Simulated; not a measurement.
# H₂Cl (doublet): from Hartree-Fock to the top rungs at distance H1–H2 along a hydrogen transfer = 0.880 Å, cc-pVDZ

Aim: climb from Hartree-Fock through coupled cluster and multireference methods for H₂Cl (doublet) at one geometry and basis, and see what each rung misses.

Computed with an electronic-structure code, Gaussian basis. Level: cc-pVDZ, core rule «outside noble gas», up to 5 orbitals frozen.

Plan: UHF; CCSD(T) on ROHF; CCSD(T) on UHF; BCCD(T) on ROHF; CISD; CCSDT(Q) on ROHF; CCSDT(Q) on UHF; CCSDTQ on ROHF; CCSDTQ on UHF; CASSCF and MRCISD+Q, 3 electrons in 3 orbitals; CASSCF and NEVPT2, 3 electrons in 3 orbitals; CASSCF and MRCISD+Q, 9 electrons in 6 orbitals; CASSCF and NEVPT2, 9 electrons in 6 orbitals; Full CI.

## (1) The geometry

The geometry derives from fragments relaxed apart (PBE0/def2-TZVP) and kept rigid, so it is no stationary point. A hydrogen atom is moved between rigid fragments.

3 atoms, charge 0, spin multiplicity 2.

Atoms are counted from 1 here; the program's logs count them from 0.

Bond lengths: H2–Cl3 1.531 Å.

In the tables R marks a restricted open-shell determinant and U an unrestricted one; 'pair' is the active space of 3 electrons in 3 orbitals; 'valence' is the active space of 9 electrons in 6 orbitals; energies count from the table's Hartree-Fock row.

## (2) UHF

in.yaml reads:

```yaml
crystal:
  periodic: [false, false, false]
  atoms:
    - {symbol: H, position_ang: [0.000000, 0.000000, -1.097000]}
    - {symbol: H, position_ang: [0.000000, 0.000000, -0.217000]}
    - {symbol: Cl, position_ang: [0.000000, 0.000000, 1.314000]}
basis:
  gaussian: {orbitals: cc-pVDZ}
magnetization: {spin_polarized: true, initial_magnetization: 1}
hamiltonian: {xc: hf}
output: {orbitals: {seedname: orbitals}}
```

On the command line:

```
$ dft run in.yaml --threads 1 --pin off --events-out ev --progress --plain --max-ram 5632MiB --backend cpu
```

Output:

```text
Functional definition: HF
  name "HF"
  cite "Fock, Z. Phys. 61, 126 (1930) doi:10.1007/BF01340294"
  parent pbe
  exchange = exact_x
  correlation = 0
280 factors; integrals over basis functions are off by at most 1.5e-3 eV
mean field evaluation 1: about -12531.9822 eV, gradient 8.0e0 eV
mean field evaluation 2: about -12531.9826 eV, gradient 8.0e0 eV
mean field evaluation 4: about -12532.6620 eV, gradient 1.5e0 eV
mean field evaluation 8: about -12532.6971 eV, gradient 4.2e-2 eV
mean field -12532.69713209 eV, -460.5681246372 hartree, gradient 1.4e-5 eV, S^2 0.788813; 0 other end points of the search recorded, 0 dependent functions left out
reference -12532.69713209 eV, -460.5681246372 hartree; 10, 9 occupied and 18, 19 virtual orbitals, 280 factors
Total energy: -12532.69713209 eV, -460.5681246372 hartree
```

Run time: 0.12 s. Hardware: 1 thread of AMD EPYC 7R13, shared host.

From the report: ⟨S²⟩ of the determinant 0.789 (pure doublet: 0.75).

## (3) CCSD(T) on ROHF

Edit in.yaml of step 2 so:

```diff
@@ -8,4 +8,3 @@
   gaussian: {orbitals: cc-pVDZ}
-magnetization: {spin_polarized: true, initial_magnetization: 1}
-hamiltonian: {xc: hf}
-output: {orbitals: {seedname: orbitals}}
+magnetization: {spin_polarized: false, initial_magnetization: 1}
+correlation: {method: ccsd_t, electrons: outside_noble_gas}
```

The command is unchanged.

Output (excerpt; [...] marks lines left out):

```text
Functional definition: HF
  name "HF"
  cite "Fock, Z. Phys. 61, 126 (1930) doi:10.1007/BF01340294"
  parent pbe
[...]
280 factors; integrals over basis functions are off by at most 1.5e-3 eV
[...]
mean field -12532.38955541 eV, -460.5568214025 hartree, gradient 1.8e-6 eV, S^2 0.750000; 3 other end points of the search recorded, 0 dependent functions left out
[...]
determinant -12532.38955541 eV, -460.5568214025 hartree, with singles and doubles -12537.43084513 eV, -460.7420853828 hartree
determinant -12531.11476067 eV, -460.5099735599 hartree, with singles and doubles -12535.89567328 eV, -460.6856688576 hartree
5 core orbitals not correlated: weight in the atoms' cores, before any rotation towards them, 1.000 or more for the frozen orbitals, at most 0.000 for the correlated occupied ones
reference -12532.38955541 eV, -460.5568214025 hartree; 5, 4 occupied and 18, 19 virtual orbitals, 280 factors
second order -4.31534695 eV of doubles, -0.15193700 eV of singles
cycle   1  -5.04123416 eV  change    5.6e-5 eV  update   2.7e-4
[...]
cycle   6  -5.04121678 eV  change   -3.1e-6 eV  update   9.7e-7
perturbative correction -0.07703425 eV, -0.0028309563 hartree
Total energy: -12537.50780644 eV, -460.7449136585 hartree
```

It took 0.67 s on 1 thread of AMD EPYC 7R13, shared host.

From the report: correlation -5.1183 eV; T1 0.021; largest double amplitude 0.07.

## (4) CCSD(T) on UHF

Edit in.yaml of step 3 so:

```diff
@@ -8,3 +8,3 @@
   gaussian: {orbitals: cc-pVDZ}
-magnetization: {spin_polarized: false, initial_magnetization: 1}
+magnetization: {spin_polarized: true, initial_magnetization: 1}
 correlation: {method: ccsd_t, electrons: outside_noble_gas}
```

The command is unchanged.

Output (excerpt; [...] marks lines left out):

```text
Functional definition: HF
  name "HF"
  cite "Fock, Z. Phys. 61, 126 (1930) doi:10.1007/BF01340294"
  parent pbe
[...]
280 factors; integrals over basis functions are off by at most 1.5e-3 eV
[...]
mean field -12532.69713209 eV, -460.5681246372 hartree, gradient 2.8e-6 eV, S^2 0.788813; 1 other end points of the search recorded, 0 dependent functions left out
determinant -12532.69713209 eV, -460.5681246372 hartree, with singles and doubles -12537.43584032 eV, -460.7422689526 hartree
determinant -12531.22920760 eV, -460.5141794071 hartree, with singles and doubles -12535.89844989 eV, -460.6857708965 hartree
5 core orbitals not correlated: weight in the atoms' cores, before any rotation towards them, 1.000 or more for the frozen orbitals, at most 0.000 for the correlated occupied ones
reference -12532.69713209 eV, -460.5681246372 hartree; 5, 4 occupied and 18, 19 virtual orbitals, 280 factors
second order -4.10531309 eV of doubles, -0.00000000 eV of singles
cycle   1  -4.73876071 eV  change   -5.2e-5 eV  update   1.0e-4
[...]
cycle   4  -4.73876890 eV  change    1.2e-6 eV  update   4.3e-6
perturbative correction -0.07148073 eV, -0.0026268684 hartree
Total energy: -12537.50738172 eV, -460.7448980505 hartree
```

Run time: 0.75 s. Hardware: 1 thread of AMD EPYC 7R13, shared host.

From the report: ⟨S²⟩ of the determinant 0.789 (pure doublet: 0.75); correlation -4.8102 eV; T1 0.013; largest double amplitude 0.07.

## (5) BCCD(T) on ROHF

Edit in.yaml of step 4 so:

```diff
@@ -8,3 +8,3 @@
   gaussian: {orbitals: cc-pVDZ}
-magnetization: {spin_polarized: true, initial_magnetization: 1}
-correlation: {method: ccsd_t, electrons: outside_noble_gas}
+magnetization: {spin_polarized: false, initial_magnetization: 1}
+correlation: {method: bccd_t, electrons: outside_noble_gas}
```

Same command.

Output (excerpt; [...] marks lines left out):

```text
Functional definition: HF
  name "HF"
  cite "Fock, Z. Phys. 61, 126 (1930) doi:10.1007/BF01340294"
  parent pbe
[...]
280 factors; integrals over basis functions are off by at most 1.5e-3 eV
[...]
mean field -12532.38955541 eV, -460.5568214025 hartree, gradient 1.8e-6 eV, S^2 0.750000; 3 other end points of the search recorded, 0 dependent functions left out
[...]
determinant -12532.38955541 eV, -460.5568214025 hartree, with singles and doubles -12537.43084513 eV, -460.7420853828 hartree
determinant -12531.11476067 eV, -460.5099735599 hartree, with singles and doubles -12535.89567328 eV, -460.6856688576 hartree
5 core orbitals not correlated: weight in the atoms' cores, before any rotation towards them, 1.000 or more for the frozen orbitals, at most 0.000 for the correlated occupied ones
reference -12532.38955541 eV, -460.5568214025 hartree; 5, 4 occupied and 18, 19 virtual orbitals, 280 factors
second order -4.31534695 eV of doubles, -0.15193700 eV of singles
cycle   1  -5.04636510 eV  change   -5.1e-3 eV  update   3.9e-3
[...]
cycle   8  -5.04282998 eV  change   -5.5e-6 eV  update   3.5e-6
perturbative correction -0.07504621 eV, -0.0027578974 hartree
Total energy: -12537.50743160 eV, -460.7448998834 hartree
```

Wall time 0.76 s (1 thread of AMD EPYC 7R13, shared host).

From the report: correlation -5.1179 eV; largest double amplitude 0.07.

## (6) CISD

Edit in.yaml of step 5 so:

```diff
@@ -9,2 +9,2 @@
 magnetization: {spin_polarized: false, initial_magnetization: 1}
-correlation: {method: bccd_t, electrons: outside_noble_gas}
+correlation: {active_space: {ras: {orbitals: [4, 1, 18], electrons: 9, max_holes: 2, max_particles: 2}, fixed_orbitals: true}}
```

The command is unchanged.

Output:

```text
Functional definition: HF
  name "HF"
  cite "Fock, Z. Phys. 61, 126 (1930) doi:10.1007/BF01340294"
  parent pbe
  exchange = exact_x
  correlation = 0
280 factors; integrals over basis functions are off by at most 1.5e-3 eV
mean field evaluation 1: about -12531.9009 eV, gradient 8.9e0 eV
mean field evaluation 2: about -12531.9012 eV, gradient 8.9e0 eV
mean field evaluation 4: about -12532.3786 eV, gradient 7.1e-1 eV
mean field evaluation 8: about -12532.3896 eV, gradient 1.0e-2 eV
mean field evaluation 16: about -12531.1148 eV, gradient 4.5e-3 eV
mean field evaluation 32: about -12532.3896 eV, gradient 1.8e-6 eV
mean field -12532.38955541 eV, -460.5568214025 hartree, gradient 1.8e-6 eV, S^2 0.750000; 3 other end points of the search recorded, 0 dependent functions left out
reference -12532.38955541 eV, -460.5568214025 hartree; 10, 9 occupied and 18, 19 virtual orbitals, 280 factors
state -12537.18836108 eV, -460.7331742584 hartree
Total energy: -12537.18836108 eV, -460.7331742584 hartree
```

Run time: 0.77 s. Hardware: 1 thread of AMD EPYC 7R13, shared host.

From the report: 3,800 determinants.

## (7) CCSDT(Q) on ROHF

Edit in.yaml of step 6 so:

```diff
@@ -9,2 +9,2 @@
 magnetization: {spin_polarized: false, initial_magnetization: 1}
-correlation: {active_space: {ras: {orbitals: [4, 1, 18], electrons: 9, max_holes: 2, max_particles: 2}, fixed_orbitals: true}}
+correlation: {method: ccsdt_q, electrons: outside_noble_gas}
```

Same command.

Output (excerpt; [...] marks lines left out):

```text
Functional definition: HF
  name "HF"
  cite "Fock, Z. Phys. 61, 126 (1930) doi:10.1007/BF01340294"
  parent pbe
[...]
473 factors; integrals over basis functions are off by at most 2.4e-7 eV
[...]
mean field -12532.38956952 eV, -460.5568219211 hartree, gradient 1.8e-6 eV, S^2 0.750000; 3 other end points of the search recorded, 0 dependent functions left out
[...]
determinant -12532.38956952 eV, -460.5568219211 hartree, with singles and doubles -12537.43087748 eV, -460.7420865715 hartree
determinant -12531.11477520 eV, -460.5099740941 hartree, with singles and doubles -12535.89569540 eV, -460.6856696707 hartree
5 core orbitals not correlated: weight in the atoms' cores, before any rotation towards them, 1.000 or more for the frozen orbitals, at most 0.000 for the correlated occupied ones
reference -12532.38956952 eV, -460.5568219211 hartree; 5, 4 occupied and 18, 19 virtual orbitals, 473 factors
second order -4.31537325 eV of doubles, -0.15193680 eV of singles
cycle   1  -4.89987702 eV  change   -4.3e-1 eV  update   4.8e-2
[...]
cycle  12  -5.12802510 eV  change   -2.8e-7 eV  update   1.0e-6
perturbative correction -0.00701662 eV, -0.0002578560 hartree
Total energy: -12537.52461124 eV, -460.7455312237 hartree
```

Run time: 4.4 s. Hardware: 1 thread of AMD EPYC 7R13, shared host.

From the report: correlation -5.1350 eV; T1 0.020; largest double amplitude 0.07.

## (8) CCSDT(Q) on UHF

Edit in.yaml of step 7 so:

```diff
@@ -8,3 +8,3 @@
   gaussian: {orbitals: cc-pVDZ}
-magnetization: {spin_polarized: false, initial_magnetization: 1}
+magnetization: {spin_polarized: true, initial_magnetization: 1}
 correlation: {method: ccsdt_q, electrons: outside_noble_gas}
```

The command is unchanged.

Output (excerpt; [...] marks lines left out):

```text
Functional definition: HF
  name "HF"
  cite "Fock, Z. Phys. 61, 126 (1930) doi:10.1007/BF01340294"
  parent pbe
[...]
473 factors; integrals over basis functions are off by at most 2.4e-7 eV
[...]
mean field -12532.69714613 eV, -460.5681251529 hartree, gradient 2.7e-6 eV, S^2 0.788813; 1 other end points of the search recorded, 0 dependent functions left out
determinant -12532.69714613 eV, -460.5681251529 hartree, with singles and doubles -12537.43587298 eV, -460.7422701528 hartree
determinant -12531.22922229 eV, -460.5141799469 hartree, with singles and doubles -12535.89847206 eV, -460.6857717111 hartree
5 core orbitals not correlated: weight in the atoms' cores, before any rotation towards them, 1.000 or more for the frozen orbitals, at most 0.000 for the correlated occupied ones
reference -12532.69714613 eV, -460.5681251529 hartree; 5, 4 occupied and 18, 19 virtual orbitals, 473 factors
second order -4.10533882 eV of doubles, -0.00000000 eV of singles
cycle   1  -4.55820485 eV  change   -4.5e-1 eV  update   5.0e-2
[...]
cycle  13  -4.82084078 eV  change   -2.7e-7 eV  update   5.6e-7
perturbative correction -0.00669771 eV, -0.0002461362 hartree
Total energy: -12537.52468461 eV, -460.7455339200 hartree
```

Wall time 3.6 s (1 thread of AMD EPYC 7R13, shared host).

From the report: ⟨S²⟩ of the determinant 0.789 (pure doublet: 0.75); correlation -4.8275 eV; T1 0.013; largest double amplitude 0.07.

## (9) CCSDTQ on ROHF

Edit in.yaml of step 8 so:

```diff
@@ -8,3 +8,3 @@
   gaussian: {orbitals: cc-pVDZ}
-magnetization: {spin_polarized: true, initial_magnetization: 1}
-correlation: {method: ccsdt_q, electrons: outside_noble_gas}
+magnetization: {spin_polarized: false, initial_magnetization: 1}
+correlation: {method: ccsdtq, electrons: outside_noble_gas}
```

On the command line:

```
$ dft run in.yaml --threads 2 --pin off --events-out ev --progress --plain --max-ram 16896MiB --backend cuda --devices 0, --max-vram 18GiB
```

Output (excerpt; [...] marks lines left out):

```text
Functional definition: HF
  name "HF"
  cite "Fock, Z. Phys. 61, 126 (1930) doi:10.1007/BF01340294"
  parent pbe
[...]
473 factors; integrals over basis functions are off by at most 2.4e-7 eV
[...]
mean field -12532.38956952 eV, -460.5568219211 hartree, gradient 1.8e-6 eV, S^2 0.750000; 3 other end points of the search recorded, 0 dependent functions left out
[...]
determinant -12532.38956952 eV, -460.5568219211 hartree, with singles and doubles -12537.43087772 eV, -460.7420865804 hartree
determinant -12531.11477520 eV, -460.5099740941 hartree, with singles and doubles -12535.89569503 eV, -460.6856696569 hartree
5 core orbitals not correlated: weight in the atoms' cores, before any rotation towards them, 1.000 or more for the frozen orbitals, at most 0.000 for the correlated occupied ones
reference -12532.38956952 eV, -460.5568219211 hartree; 5, 4 occupied and 18, 19 virtual orbitals, 473 factors
second order -4.31537325 eV of doubles, -0.15193680 eV of singles
cycle   1  -4.89987856 eV  change   -4.3e-1 eV  update   4.8e-2
[...]
cycle  13  -5.13539706 eV  change   -3.5e-7 eV  update   8.0e-7
Total energy: -12537.52496658 eV, -460.7455442822 hartree
```

It took 9.5 s on 1 × H100 (card shared with other runs) with 2 threads of AMD EPYC 7R13, shared host; peak host memory 0.86 GiB.

From the report: correlation -5.1354 eV; T1 0.020; largest double amplitude 0.07.

## (10) CCSDTQ on UHF

Edit in.yaml of step 9 so:

```diff
@@ -8,3 +8,3 @@
   gaussian: {orbitals: cc-pVDZ}
-magnetization: {spin_polarized: false, initial_magnetization: 1}
+magnetization: {spin_polarized: true, initial_magnetization: 1}
 correlation: {method: ccsdtq, electrons: outside_noble_gas}
```

Same command.

Output (excerpt; [...] marks lines left out):

```text
Functional definition: HF
  name "HF"
  cite "Fock, Z. Phys. 61, 126 (1930) doi:10.1007/BF01340294"
  parent pbe
[...]
473 factors; integrals over basis functions are off by at most 2.4e-7 eV
[...]
mean field -12532.69714613 eV, -460.5681251529 hartree, gradient 2.7e-6 eV, S^2 0.788813; 1 other end points of the search recorded, 0 dependent functions left out
determinant -12532.69714613 eV, -460.5681251529 hartree, with singles and doubles -12537.43587279 eV, -460.7422701459 hartree
determinant -12531.22922229 eV, -460.5141799469 hartree, with singles and doubles -12535.89847152 eV, -460.6857716910 hartree
5 core orbitals not correlated: weight in the atoms' cores, before any rotation towards them, 1.000 or more for the frozen orbitals, at most 0.000 for the correlated occupied ones
reference -12532.69714613 eV, -460.5681251529 hartree; 5, 4 occupied and 18, 19 virtual orbitals, 473 factors
second order -4.10533882 eV of doubles, -0.00000000 eV of singles
cycle   1  -4.55820627 eV  change   -4.5e-1 eV  update   5.0e-2
[...]
cycle  14  -4.82797694 eV  change   -6.4e-7 eV  update   5.1e-7
Total energy: -12537.52512306 eV, -460.7455500328 hartree
```

It took 10 s on 1 × H100 (card shared with other runs) with 2 threads of AMD EPYC 7R13, shared host; peak host memory 0.87 GiB.

From the report: ⟨S²⟩ of the determinant 0.789 (pure doublet: 0.75); correlation -4.8280 eV; T1 0.013; largest double amplitude 0.07.

## (11) CASSCF and MRCISD+Q, 3 electrons in 3 orbitals

Edit in.yaml of step 10 so:

```diff
@@ -8,3 +8,3 @@
   gaussian: {orbitals: cc-pVDZ}
-magnetization: {spin_polarized: true, initial_magnetization: 1}
-correlation: {method: ccsdtq, electrons: outside_noble_gas}
+magnetization: {spin_polarized: false, initial_magnetization: 1}
+correlation: {method: fic_mrcisd_q, electrons: outside_noble_gas, active_space: {window: {electrons: 3, orbitals: 3}}}
```

On the command line:

```
$ dft run in.yaml --threads 1 --pin off --events-out ev --progress --plain --max-ram 5632MiB --backend cpu
```

Output (excerpt; [...] marks lines left out):

```text
Functional definition: HF
  name "HF"
  cite "Fock, Z. Phys. 61, 126 (1930) doi:10.1007/BF01340294"
  parent pbe
[...]
280 factors; integrals over basis functions are off by at most 1.5e-3 eV
[...]
mean field -12532.38955541 eV, -460.5568214025 hartree, gradient 1.8e-6 eV, S^2 0.750000; 3 other end points of the search recorded, 0 dependent functions left out
reference -12532.38955541 eV, -460.5568214025 hartree; 10, 9 occupied and 18, 19 virtual orbitals, 280 factors
state -12533.14395019 eV, -460.5845448992 hartree
contracted CI cycle   1: correlation 0.00000000 eV, 0.0000000000 hartree, residual 1.75e1 eV
contracted CI cycle   2: correlation -4.05222233 eV, -0.1489164241 hartree, residual 2.28e0 eV
contracted CI cycle   3: correlation -4.12992890 eV, -0.1517720878 hartree, residual 5.19e-1 eV
contracted CI cycle   4: correlation -4.13398537 eV, -0.1519211604 hartree, residual 1.22e-1 eV
contracted CI cycle   5: correlation -4.13421710 eV, -0.1519296761 hartree, residual 4.35e-2 eV
contracted CI cycle   6: correlation -4.13424669 eV, -0.1519307634 hartree, residual 1.60e-2 eV
contracted CI cycle   7: correlation -4.13425054 eV, -0.1519309049 hartree, residual 5.00e-3 eV
contracted CI cycle   8: correlation -4.13425094 eV, -0.1519309199 hartree, residual 1.46e-3 eV
state -12533.14395019 eV, -460.5845448992 hartree; corrected -12537.52446742 eV, -460.7455259384 hartree
Total energy: -12537.52446742 eV, -460.7455259384 hartree
```

Wall time 0.56 s (1 thread of AMD EPYC 7R13, shared host).

From the report: 9 determinants; active occupations 1.97, 1.00, 0.03.

## (12) CASSCF and NEVPT2, 3 electrons in 3 orbitals

Edit in.yaml of step 11 so:

```diff
@@ -9,2 +9,2 @@
 magnetization: {spin_polarized: false, initial_magnetization: 1}
-correlation: {method: fic_mrcisd_q, electrons: outside_noble_gas, active_space: {window: {electrons: 3, orbitals: 3}}}
+correlation: {method: sc_nevpt2, electrons: outside_noble_gas, active_space: {window: {electrons: 3, orbitals: 3}}}
```

Same command.

Output:

```text
Functional definition: HF
  name "HF"
  cite "Fock, Z. Phys. 61, 126 (1930) doi:10.1007/BF01340294"
  parent pbe
  exchange = exact_x
  correlation = 0
280 factors; integrals over basis functions are off by at most 1.5e-3 eV
mean field evaluation 1: about -12531.9009 eV, gradient 8.9e0 eV
mean field evaluation 2: about -12531.9012 eV, gradient 8.9e0 eV
mean field evaluation 4: about -12532.3786 eV, gradient 7.1e-1 eV
mean field evaluation 8: about -12532.3896 eV, gradient 1.0e-2 eV
mean field evaluation 16: about -12531.1148 eV, gradient 4.5e-3 eV
mean field evaluation 32: about -12532.3896 eV, gradient 1.8e-6 eV
mean field -12532.38955541 eV, -460.5568214025 hartree, gradient 1.8e-6 eV, S^2 0.750000; 3 other end points of the search recorded, 0 dependent functions left out
reference -12532.38955541 eV, -460.5568214025 hartree; 10, 9 occupied and 18, 19 virtual orbitals, 280 factors
state -12533.14395019 eV, -460.5845448992 hartree
state -12533.14395019 eV, -460.5845448992 hartree; corrected -12536.93610829 eV, -460.7239041393 hartree
Total energy: -12536.93610829 eV, -460.7239041393 hartree
```

It took 0.49 s on 1 thread of AMD EPYC 7R13, shared host.

From the report: 9 determinants; active occupations 1.97, 1.00, 0.03.

## (13) CASSCF and MRCISD+Q, 9 electrons in 6 orbitals

Edit in.yaml of step 12 so:

```diff
@@ -9,2 +9,2 @@
 magnetization: {spin_polarized: false, initial_magnetization: 1}
-correlation: {method: sc_nevpt2, electrons: outside_noble_gas, active_space: {window: {electrons: 3, orbitals: 3}}}
+correlation: {method: fic_mrcisd_q, electrons: outside_noble_gas, active_space: {window: {electrons: 9, orbitals: 6}, shells: [{species: Cl, l: s, shell: 3}, {species: Cl, l: p, shell: 3}, {species: H, l: s, shell: 1}]}}
```

The command is unchanged.

Output (excerpt; [...] marks lines left out):

```text
Functional definition: HF
  name "HF"
  cite "Fock, Z. Phys. 61, 126 (1930) doi:10.1007/BF01340294"
  parent pbe
[...]
473 factors; integrals over basis functions are off by at most 2.4e-7 eV
[...]
mean field -12532.38956952 eV, -460.5568219211 hartree, gradient 1.8e-6 eV, S^2 0.750000; 3 other end points of the search recorded, 0 dependent functions left out
reference -12532.38956952 eV, -460.5568219211 hartree; 10, 9 occupied and 18, 19 virtual orbitals, 473 factors
state -12533.19628080 eV, -460.5864680137 hartree
contracted CI cycle   1: correlation 0.00000000 eV, 0.0000000000 hartree, residual 1.74e1 eV
contracted CI cycle   2: correlation -3.96969607 eV, -0.1458836397 hartree, residual 2.78e0 eV
contracted CI cycle   3: correlation -4.08311400 eV, -0.1500516717 hartree, residual 5.73e-1 eV
contracted CI cycle   4: correlation -4.08822611 eV, -0.1502395383 hartree, residual 1.13e-1 eV
contracted CI cycle   5: correlation -4.08841166 eV, -0.1502463573 hartree, residual 2.10e-2 eV
contracted CI cycle   6: correlation -4.08841774 eV, -0.1502465806 hartree, residual 3.96e-3 eV
contracted CI cycle   7: correlation -4.08841796 eV, -0.1502465887 hartree, residual 7.96e-4 eV
state -12533.19628080 eV, -460.5864680137 hartree; corrected -12537.52407084 eV, -460.7455113644 hartree
Total energy: -12537.52407084 eV, -460.7455113644 hartree
Checks for a lower state left out: starts, orbital_swaps
```

Run time: 1.1 s. Hardware: 1 thread of AMD EPYC 7R13, shared host.

From the report: 32 determinants; active occupations 2.00, 2.00, 2.00, 1.97, 1.00, 0.04.

(Part 1 of 2 ends here.)
